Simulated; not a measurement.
**C₂H₆N₂: single points with varied inputs**

Aim: run C₂H₆N₂ under a spread of inputs, and see what each costs and gives.

Program: an electronic-structure code, Gaussian basis. Level of theory: the settings change from run to run. These are calculated values, not measurements.

### Step 1. The molecule

An earlier PBE0-D4 in a triple-zeta def2 set relaxation fixed the geometry.

SMILES `CNC=N`, 10 atoms, charge 0, spin multiplicity 1.

Atoms are counted from 1 here; the program's logs count them from 0.

Bond lengths: C1–N2 1.436 Å, C1–H5 1.089 Å, C1–H6 1.097 Å, C1–H7 1.095 Å, N2–C3 1.362 Å, N2–H8 1.003 Å, C3–N4 1.271 Å, C3–H9 1.092 Å, N4–H10 1.019 Å. Angles: N2–C1–H5 109.3°, N2–C1–H6 112.2°, N2–C1–H7 110.9°, H5–C1–H6 108.4°, H5–C1–H7 107.8°, H6–C1–H7 108.1°, C1–N2–C3 122.2°, C1–N2–H8 118.4°, C3–N2–H8 117.5°, N2–C3–N4 128.8°, N2–C3–H9 112.8°, N4–C3–H9 118.4°, C3–N4–H10 111.9°.

### Step 2. B3LYP/def2-TZVPD

This run has coordinates scaled by 1.05, density fitting with cc-pVTZ-jkfit, D4 dispersion.

in.yaml

```yaml
crystal:
  periodic: [false, false, false]
  atoms:
    - {symbol: C, position_ang: [-0.896823, 0.306597, -0.773897]}
    - {symbol: N, position_ang: [-0.292822, -0.696981, 0.175764]}
    - {symbol: C, position_ang: [0.939905, -0.454981, 0.858283]}
    - {symbol: N, position_ang: [1.787503, 0.566136, 0.716808]}
    - {symbol: H, position_ang: [-1.882428, -0.105932, -1.181712]}
    - {symbol: H, position_ang: [-1.109209, 1.317005, -0.263174]}
    - {symbol: H, position_ang: [-0.199465, 0.498095, -1.667192]}
    - {symbol: H, position_ang: [-0.901936, -1.478485, 0.533623]}
    - {symbol: H, position_ang: [1.204737, -1.284868, 1.604165]}
    - {symbol: H, position_ang: [1.437795, 1.279654, 0.000270]}
basis:
  gaussian: {orbitals: def2-TZVPD, fitting: {mean_field: cc-pVTZ-jkfit}}
hamiltonian: {xc: {name: B3LYP}, dispersion: d4}
output: {forces: true}
```

Run with:

```console
$ dft run in.yaml --threads 2 --pin off --events-out ev --progress --plain --max-ram 4352MiB
```

Output (excerpt; [...] marks lines left out):

```text
Functional definition: B3LYP
  name "B3LYP"
  cite "Stephens, Devlin, Chabalowski & Frisch, J. Phys. Chem. 98, 11623 (1994) doi:10.1021/j100096a001"
  cite "Becke, Phys. Rev. A 38, 3098 (1988) doi:10.1103/PhysRevA.38.3098"
  cite "Lee, Yang & Parr, Phys. Rev. B 37, 785 (1988) doi:10.1103/PhysRevB.37.785"
  cite "Vosko, Wilk & Nusair, Can. J. Phys. 58, 1200 (1980) doi:10.1139/p80-159"
[...]
496 factors; integrals over basis functions are off by at most 5.0e-1 eV
[...]
mean field -5153.11252590 eV, -189.3733924216 hartree, gradient 2.9e-5 eV, S^2 0.000000; 0 other end points of the search recorded, 0 dependent functions left out
[...]
reference -5153.11279772 eV, -189.3734024108 hartree; 16, 16 occupied and 186, 186 virtual orbitals, 496 factors
Total energy: -5153.34606918 eV, -189.3819749790 hartree
Atom 0 at    -0.896823     0.306597    -0.773897 Å, force    -0.031211     0.012899    -0.028385 eV/Å
Atom 1 at    -0.292822    -0.696981     0.175764 Å, force     0.342493     0.230219     0.514411 eV/Å
Atom 2 at     0.939905    -0.454981     0.858283 Å, force     0.430170     1.224451    -0.525017 eV/Å
Atom 3 at     1.787503     0.566136     0.716808 Å, force    -2.679091    -1.630725    -0.663328 eV/Å
Atom 4 at    -1.882428    -0.105932    -1.181712 Å, force     1.427548     0.504238     0.651915 eV/Å
Atom 5 at    -1.109209     1.317005    -0.263174 Å, force     0.330575    -1.463801    -0.652093 eV/Å
Atom 6 at    -0.199465     0.498095    -1.667192 Å, force    -0.930215    -0.336443     1.322285 eV/Å
Atom 7 at    -0.901936    -1.478485     0.533623 Å, force     1.096007     1.463268    -0.621331 eV/Å
Atom 8 at     1.204737    -1.284868     1.604165 Å, force    -0.397130     1.275204    -1.146974 eV/Å
Atom 9 at     1.437795     1.279654     0.000270 Å, force     0.410855    -1.279310     1.148518 eV/Å
Dipole moment:    -0.734841    -0.249351    -0.224718 e Å
```

Wall time 3 s (2 threads of Arm Neoverse V2, shared host); peak memory 0.26 GiB.

Largest force 3.206 eV/Å, dipole 3.88 D.

### Step 3. LC-wPBE/def2-SVPD

Set apart from the defaults: charge +1, multiplicity 2, coordinates scaled by 1.25, relativity set to scalar.

in.yaml

```yaml
crystal:
  periodic: [false, false, false]
  atoms:
    - {symbol: C, position_ang: [-1.067646, 0.364996, -0.921306]}
    - {symbol: N, position_ang: [-0.348597, -0.829739, 0.209243]}
    - {symbol: C, position_ang: [1.118934, -0.541644, 1.021766]}
    - {symbol: N, position_ang: [2.127979, 0.673972, 0.853343]}
    - {symbol: H, position_ang: [-2.240986, -0.126109, -1.406800]}
    - {symbol: H, position_ang: [-1.320487, 1.567863, -0.313302]}
    - {symbol: H, position_ang: [-0.237459, 0.592970, -1.984753]}
    - {symbol: H, position_ang: [-1.073734, -1.760101, 0.635266]}
    - {symbol: H, position_ang: [1.434210, -1.529605, 1.909720]}
    - {symbol: H, position_ang: [1.711661, 1.523398, 0.000322]}
basis:
  gaussian: {orbitals: def2-SVPD}
total_charge: 1
magnetization: {spin_polarized: true, initial_magnetization: 1}
hamiltonian: {xc: {name: LC-wPBE}, pseudopotentials: {relativity: scalar}}
output: {forces: true}
```

Launched as before.

Output (excerpt; [...] marks lines left out):

```text
Functional definition: LC-wPBE
  name "LC-wPBE"
  cite "Vydrov & Scuseria, J. Chem. Phys. 125, 234109 (2006) doi:10.1063/1.2409292"
  cite "Heyd & Scuseria, J. Chem. Phys. 120, 7274 (2004) doi:10.1063/1.1668634"
  cite "Ernzerhof & Perdew, J. Chem. Phys. 109, 3313 (1998) doi:10.1063/1.476928"
  cite "Perdew, Burke & Ernzerhof, Phys. Rev. Lett. 77, 3865 (1996) doi:10.1103/PhysRevLett.77.3865"
  parent pbe
[...]
1072 factors; their error is unknown
514 factors; integrals over basis functions are off by at most 1.7e-5 eV
[...]
mean field -5128.48000884 eV, -188.4681641164 hartree, gradient 4.2e-5 eV, S^2 1.096437; 0 other end points of the search recorded, 0 dependent functions left out
[...]
reference -5128.48000885 eV, -188.4681641166 hartree; 16, 15 occupied and 112, 113 virtual orbitals, 1072 factors
Total energy: -5128.48000885 eV, -188.4681641166 hartree
Relativity: scalar
Atom 0 at    -1.067646     0.364996    -0.921306 Å, force    -0.727075     0.876548    -1.253429 eV/Å
Atom 1 at    -0.348597    -0.829739     0.209243 Å, force     1.137806     1.220080     1.887500 eV/Å
Atom 2 at     1.118934    -0.541644     1.021766 Å, force    -0.089407     0.730016    -0.696093 eV/Å
Atom 3 at     2.127979     0.673972     0.853343 Å, force    -6.225395    -2.275057    -2.480206 eV/Å
Atom 4 at    -2.240986    -0.126109    -1.406800 Å, force     4.209636     1.376327     1.974302 eV/Å
Atom 5 at    -1.320487     1.567863    -0.313302 Å, force     1.058333    -4.448104    -1.654916 eV/Å
Atom 6 at    -0.237459     0.592970    -1.984753 Å, force    -2.606779    -1.142038     3.942743 eV/Å
Atom 7 at    -1.073734    -1.760101     0.635266 Å, force     3.078284     3.742255    -1.723349 eV/Å
Atom 8 at     1.434210    -1.529605     1.909720 Å, force    -1.138198     3.554717    -3.251336 eV/Å
Atom 9 at     1.711661     1.523398     0.000322 Å, force     1.302794    -3.634743     3.254783 eV/Å
Dipole moment:    -0.710684    -0.264964    -0.198204 e Å
```

Run time: 4.2 s. Hardware: 2 threads of Arm Neoverse V2, shared host; peak memory 0.26 GiB.

Largest force 7.077 eV/Å, ⟨S²⟩ 1.096. The spin excess of 0.35 shows a contaminated determinant.

### Step 4. SVWN5/cc-pVTZ

Set apart from the defaults: charge -1, multiplicity 2, density fitting with cc-pVTZ-jkfit, a point charge of 1.00 e beside it.

in.yaml

```yaml
crystal:
  periodic: [false, false, false]
  atoms:
    - {symbol: C, position_ang: [-0.854117, 0.291997, -0.737045]}
    - {symbol: N, position_ang: [-0.278878, -0.663791, 0.167394]}
    - {symbol: C, position_ang: [0.895147, -0.433315, 0.817413]}
    - {symbol: N, position_ang: [1.702384, 0.539178, 0.682674]}
    - {symbol: H, position_ang: [-1.792789, -0.100887, -1.125440]}
    - {symbol: H, position_ang: [-1.056389, 1.254290, -0.250641]}
    - {symbol: H, position_ang: [-0.189967, 0.474376, -1.587802]}
    - {symbol: H, position_ang: [-0.858987, -1.408081, 0.508213]}
    - {symbol: H, position_ang: [1.147368, -1.223684, 1.527776]}
    - {symbol: H, position_ang: [1.369329, 1.218718, 0.000257]}
basis:
  gaussian: {orbitals: cc-pVTZ, fitting: {mean_field: cc-pVTZ-jkfit}, point_charges: [{charge: 1.00, position_ang: [5.130, -0.606, -0.366]}]}
total_charge: -1
magnetization: {spin_polarized: true, initial_magnetization: 1}
hamiltonian: {xc: {name: SVWN5}}
output: {forces: true}
```

Launched as before.

Output (excerpt; [...] marks lines left out):

```text
Functional definition: SVWN5
  name "SVWN5"
  cite "Dirac, Proc. Camb. Phil. Soc. 26, 376 (1930) doi:10.1017/S0305004100016108"
  cite "Slater, Phys. Rev. 81, 385 (1951) doi:10.1103/PhysRev.81.385"
  cite "Vosko, Wilk & Nusair, Can. J. Phys. 58, 1200 (1980) doi:10.1139/p80-159"
[...]
496 factors; integrals over basis functions are off by at most 6.7e-1 eV
[...]
mean field -5110.12493926 eV, -187.7936277507 hartree, gradient 2.7e-6 eV, S^2 0.750367; 6 other end points of the search recorded, 0 dependent functions left out
[...]
reference -5110.12497462 eV, -187.7936290501 hartree; 17, 16 occupied and 187, 188 virtual orbitals, 496 factors
Total energy: -5110.12497462 eV, -187.7936290501 hartree
Atom 0 at    -0.854117     0.291997    -0.737045 Å, force     0.668063    -0.334841     0.815947 eV/Å
Atom 1 at    -0.278878    -0.663791     0.167394 Å, force     1.977612     1.905351     0.045333 eV/Å
Atom 2 at     0.895147    -0.433315     0.817413 Å, force    -2.050093    -0.990153    -1.205000 eV/Å
Atom 3 at     1.702384     0.539178     0.682674 Å, force     2.097538     0.920197     0.284806 eV/Å
Atom 4 at    -1.792789    -0.100887    -1.125440 Å, force    -0.907569    -0.537097    -0.197757 eV/Å
Atom 5 at    -1.056389     1.254290    -0.250641 Å, force    -0.037996     0.285018     0.067422 eV/Å
Atom 6 at    -0.189967     0.474376    -1.587802 Å, force     0.418913     0.143777    -0.481543 eV/Å
Atom 7 at    -0.858987    -1.408081     0.508213 Å, force    -1.169653    -1.299517     0.495612 eV/Å
Atom 8 at     1.147368    -1.223684     1.527776 Å, force     0.047299    -0.461941     0.241574 eV/Å
Atom 9 at     1.369329     1.218718     0.000257 Å, force    -0.276646     0.183034    -0.302331 eV/Å
Dipole moment:    -0.439778     0.162262    -0.123328 e Å
```

Run time: 7 s. Hardware: 2 threads of Arm Neoverse V2, shared host; peak memory 0.35 GiB.

Largest force 2.747 eV/Å, ⟨S²⟩ 0.750.

### Step 5. PBE-QIDH/x2c-TZVPPall

This run has relativity set to scalar.

in.yaml, as its differences from that of step 4:

```diff
@@ -14,6 +14,3 @@
 basis:
-  gaussian: {orbitals: cc-pVTZ, fitting: {mean_field: cc-pVTZ-jkfit}, point_charges: [{charge: 1.00, position_ang: [5.130, -0.606, -0.366]}]}
-total_charge: -1
-magnetization: {spin_polarized: true, initial_magnetization: 1}
-hamiltonian: {xc: {name: SVWN5}}
-output: {forces: true}
+  gaussian: {orbitals: x2c-TZVPPall}
+hamiltonian: {xc: {name: PBE-QIDH}, pseudopotentials: {relativity: scalar}}
```

The command is unchanged.

Output (excerpt; [...] marks lines left out):

```text
Functional definition: PBE-QIDH
  name "PBE-QIDH"
  cite "Brémond, Sancho-García, Pérez-Jiménez & Adamo, J. Chem. Phys. 141, 031101 (2014) doi:10.1063/1.4890314"
  cite "Perdew, Burke & Ernzerhof, Phys. Rev. Lett. 77, 3865 (1996) doi:10.1103/PhysRevLett.77.3865"
[...]
1233 factors; integrals over basis functions are off by at most 8.8e-4 eV
[...]
mean field -5141.27955849 eV, -188.9385388900 hartree, gradient 2.6e-6 eV, S^2 0.000000; 0 other end points of the search recorded, 0 dependent functions left out
4 core orbitals not correlated: weight in the atoms' cores, before any rotation towards them, 1.000 or more for the frozen orbitals, at most 0.000 for the correlated occupied ones
reference -5141.27956907 eV, -188.9385392790 hartree; 12, 12 occupied and 192, 192 virtual orbitals, 1233 factors
second order -23.05576570 eV of doubles, -0.00000000 eV of singles
Total energy: -5148.96482431 eV, -189.2209671995 hartree
Relativity: scalar
```

Wall time 4.9 s (2 threads of Arm Neoverse V2, shared host); peak memory 0.41 GiB.

(Continued in part 2 of 2.)
